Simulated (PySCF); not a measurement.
# C5H3N (SMILES C=CC#CC#N) at B3LYP/def2-SVP (density fitting with cc-pvqz-jkfit)

Aim: the vertical ionisation energy of C5H3N at B3LYP/def2-SVP (density fitting with cc-pvqz-jkfit), from 2 runs. Input form: a Python script.

Program for the calculation: PySCF 2.14.0.

2 further runs of the same task are left out: 2 set aside as unsound or not needed.

## 1. The molecule

C5H3N has 9 atoms, charge 0, and is taken as a singlet. SMILES: `C=CC#CC#N`. The coordinates come from a GFN2-xTB relaxation.

Bond lengths: C1–C2 1.331 Å, C2–C3 1.402 Å, C3–C4 1.213 Å, C4–C5 1.359 Å, C5–N6 1.150 Å, C1–H7 1.076 Å, C1–H8 1.077 Å, C2–H9 1.083 Å. Angles: C1–C2–C3 123.3°, C2–C3–C4 179.1°, C3–C4–C5 179.6°, C4–C5–N6 179.8°, C1–C2–H9 121.6°, C3–C2–H9 115.2°, C2–C1–H7 121.3°, C2–C1–H8 121.6°, H7–C1–H8 117.1°.

## 2. A single-point energy at B3LYP/def2-SVP (density fitting with cc-pvqz-jkfit)

job.py

```python
from pyscf import gto, dft

molecule = gto.M(
    atom='''
C      0.641650    -1.782830     0.554200
C      0.500000    -0.506840     0.903690
C     -0.075480     0.460320     0.067850
C     -0.574560     1.308430    -0.641240
C     -1.127640     2.255030    -1.443600
N     -1.597830     3.053350    -2.125370
H      1.088510    -2.498990     1.221430
H      0.318180    -2.144550    -0.407620
H      0.827170    -0.143920     1.870660
''',
    max_memory=1860,
    spin=0,
    basis='def2-svp',
    verbose=4,
)

myscf = dft.RKS(molecule, xc='b3lyp')
myscf = myscf.density_fit(auxbasis='cc-pvqz-jkfit')
myscf.grids.level = 4
myscf.conv_tol = 1e-10
myscf.kernel()
if not myscf.converged:
    myscf = myscf.newton().run(myscf.mo_coeff, myscf.mo_occ)

etot = myscf.e_tot
print('Final energy', etot)
```

Started as:

```console
$ OMP_NUM_THREADS=1 python job.py
```

The log of the run:

```text
PySCF version 2.14.0

[INPUT] num. atoms = 9
[INPUT] num. electrons = 40
[INPUT] charge = 0
[INPUT] spin (= nelec alpha-beta = 2S) = 0
[INPUT] symmetry False subgroup None
[INPUT] Mole.unit = angstrom
[INPUT] Symbol           X                Y                Z      unit          X                Y                Z       unit  Magmom
[INPUT]  1 C      0.641650000000  -1.782830000000   0.554200000000 AA    1.212542767827  -3.369060426658   1.047286218234 Bohr   0.0
[INPUT]  2 C      0.500000000000  -0.506840000000   0.903690000000 AA    0.944863062283  -0.957788788975   1.707726601508 Bohr   0.0
[INPUT]  3 C     -0.075480000000   0.460320000000   0.067850000000 AA   -0.142636527882   0.869878729660   0.128217917552 Bohr   0.0
[INPUT]  4 C     -0.574560000000   1.308430000000  -0.641240000000 AA   -1.085761042130   2.472574353165  -1.211767980116 Bohr   0.0
[INPUT]  5 C     -1.127640000000   2.255030000000  -1.443600000000 AA   -2.130930767105   4.261389102678  -2.728008633422 Bohr   0.0
[INPUT]  6 N     -1.597830000000   3.053350000000  -2.125370000000 AA   -3.019461093614   5.769995262441  -4.016367213367 Bohr   0.0
[INPUT]  7 H      1.088510000000  -2.498990000000   1.221430000000 AA    2.056985783850  -4.722406688027   2.308168180328 Bohr   0.0
[INPUT]  8 H      0.318180000000  -2.144550000000  -0.407620000000 AA    0.601273058314  -4.052612160436  -0.770290162895 Bohr   0.0
[INPUT]  9 H      0.827170000000  -0.143920000000   1.870660000000 AA    1.563124758456  -0.271969383847   3.535035072179 Bohr   0.0

nuclear repulsion = 160.555264354573
number of shells = 45
number of NR pGTOs = 165
number of NR cGTOs = 99
basis = def2-svp
ecp = {}

******** <class 'pyscf.df.df_jk.DFRKS'> ********
method = DFRKS
initial guess = minao
damping factor = 0
level_shift factor = 0
DIIS = <class 'pyscf.scf.diis.CDIIS'>
diis_start_cycle = 1
diis_space = 8
diis_damp = 0
SCF conv_tol = 1e-10
SCF conv_tol_grad = None
SCF max_cycles = 50
direct_scf = False
XC library pyscf.dft.libxc version 7.0.0
    S. Lehtola, C. Steigemann, M. J.T. Oliveira, and M. A.L. Marques.,  SoftwareX 7, 1–5 (2018)
XC functionals = b3lyp
    P. J. Stephens, F. J. Devlin, C. F. Chabalowski, and M. J. Frisch.,  J. Phys. Chem. 98, 11623 (1994)
radial grids:
    Treutler-Ahlrichs [JCP 102, 346 (1995); DOI:10.1063/1.469408] (M4) radial grids

becke partition: Becke, JCP 88, 2547 (1988); DOI:10.1063/1.454033
pruning grids: <function nwchem_prune>
grids dens level: 4
symmetrized grids: False
atomic radii adjust function: <function treutler_atomic_radii_adjust>
small_rho_cutoff = 0
Set gradient conv threshold to 1e-05
Initial guess from minao.
tot grids = 218040
******** <class 'pyscf.df.df.DF'> ********
auxbasis = cc-pvqz-jkfit
init E= -247.648426993854
  HOMO = -0.297940667586555  LUMO = -0.137329562450617  gap/eV = 4.37045
cycle= 1 E= -246.754398777177  delta_E= 0.894  |g|= 0.422  |ddm|= 4.15
  HOMO = -0.250138811308973  LUMO = -0.0667981437230223  gap/eV = 4.98895
cycle= 2 E= -246.597157024971  delta_E= 0.157  |g|= 0.912  |ddm|= 1.24
  HOMO = -0.259677498045542  LUMO = -0.0728786759525524  gap/eV = 5.08305
cycle= 3 E= -246.795081301941  delta_E= -0.198  |g|= 0.141  |ddm|= 0.759
  HOMO = -0.278553139433052  LUMO = -0.0882127855455415  gap/eV = 5.17942
cycle= 4 E= -246.800185567464  delta_E= -0.0051  |g|= 0.0383  |ddm|= 0.17
  HOMO = -0.276604544404758  LUMO = -0.0856025117172727  gap/eV = 5.19743
cycle= 5 E= -246.800358127197  delta_E= -0.000173  |g|= 0.032  |ddm|= 0.0608
  HOMO = -0.276063799775488  LUMO = -0.0853108749475635  gap/eV = 5.19065
cycle= 6 E= -246.800637670602  delta_E= -0.00028  |g|= 0.00465  |ddm|= 0.0293
  HOMO = -0.275965360749576  LUMO = -0.0851788044406834  gap/eV = 5.19157
cycle= 7 E= -246.800642575538  delta_E= -4.9e-06  |g|= 0.00106  |ddm|= 0.006
  HOMO = -0.276019160341815  LUMO = -0.0852211026034051  gap/eV = 5.19188
cycle= 8 E= -246.800642788926  delta_E= -2.13e-07  |g|= 0.0006  |ddm|= 0.00156
  HOMO = -0.27602870481083  LUMO = -0.0852350075416024  gap/eV = 5.19176
cycle= 9 E= -246.80064288531  delta_E= -9.64e-08  |g|= 7.42e-05  |ddm|= 0.000585
  HOMO = -0.276026822438113  LUMO = -0.0852295494840152  gap/eV = 5.19186
cycle= 10 E= -246.800642886293  delta_E= -9.83e-10  |g|= 4.39e-05  |ddm|= 0.000118
  HOMO = -0.276026935826273  LUMO = -0.0852299062317874  gap/eV = 5.19185
cycle= 11 E= -246.800642886796  delta_E= -5.03e-10  |g|= 1.24e-05  |ddm|= 5.26e-05
  HOMO = -0.276026070820199  LUMO = -0.0852291009514827  gap/eV = 5.19185
cycle= 12 E= -246.800642886827  delta_E= -3.12e-11  |g|= 4.4e-06  |ddm|= 1.28e-05
  HOMO = -0.27602627737938  LUMO = -0.0852291914049075  gap/eV = 5.19185
Extra cycle  E= -246.800642886803  delta_E= 2.38e-11  |g|= 1.1e-05  |ddm|= 1.14e-05
converged SCF energy = -246.800642886803
Final energy -246.80064288680336
```

Run time: 21 s. Hardware: 1 thread of Intel Xeon Platinum 8259CL at 2.50GHz (Skylake/Cascade Lake), shared host; peak memory 0.44 GiB.

## 3. The doublet cation at the same level

mol.xyz

```xyz
9

C      0.641650    -1.782830     0.554200
C      0.500000    -0.506840     0.903690
C     -0.075480     0.460320     0.067850
C     -0.574560     1.308430    -0.641240
C     -1.127640     2.255030    -1.443600
N     -1.597830     3.053350    -2.125370
H      1.088510    -2.498990     1.221430
H      0.318180    -2.144550    -0.407620
H      0.827170    -0.143920     1.870660
```

job.py

```python
from pyscf import gto, dft

mol = gto.Mole()
mol.atom = 'mol.xyz'
mol.spin = 1
mol.verbose = 3
mol.charge = 1
mol.basis = 'def2-svp'
mol.max_memory = 1860
mol.build()

mf = dft.UKS(mol, xc='b3lyp')
mf = mf.density_fit(auxbasis='cc-pvqz-jkfit')
mf.conv_tol = 1e-10
mf.grids.level = 4
mf.kernel()
if not mf.converged:
    mf = mf.newton().run(mf.mo_coeff, mf.mo_occ)

e_tot = mf.e_tot
print('E(%s) = %.9f' % ('B3LYP', e_tot))
```

Started as:

```console
$ OMP_NUM_THREADS=1 python job.py
```

The log of the run:

```text
converged SCF energy = -246.442659102416  <S^2> = 0.76857366  2S+1 = 2.0184882
E(B3LYP) = -246.442659102
```

It took 51 s on 1 thread of Intel Xeon Platinum 8259CL at 2.50GHz (Skylake/Cascade Lake), shared host; peak memory 0.47 GiB.

## 4. Outcome

Level: B3LYP/def2-SVP (density fitting with cc-pvqz-jkfit).

| quantity | value |
| --- | --- |
| singlet C5H3N: total energy | -246.80064 Eh |
| singlet C5H3N: dipole moment | 4.88 D |
| singlet C5H3N: HOMO energy | -7.51 eV |
| singlet C5H3N: LUMO energy | -2.32 eV |
| singlet C5H3N: HOMO–LUMO gap | 5.19 eV |
| doublet cation: total energy | -246.44266 Eh |
| doublet cation: HOMO energy (highest over α and β) | -14.27 eV |
| doublet cation: LUMO energy (lowest over α and β) | -11.97 eV |
| doublet cation: ⟨S²⟩ | 0.769 |
| vertical ionisation energy (to the doublet cation) | 9.741 eV |

What this shows: The vertical ionisation energy comes to 9.74 eV (940 kJ/mol). The negative HOMO energy of the first species, 7.51 eV, lies 2.23 eV below that difference. Mulliken charges (doublet cation) run from -0.07 on C5 to +0.27 on N6.
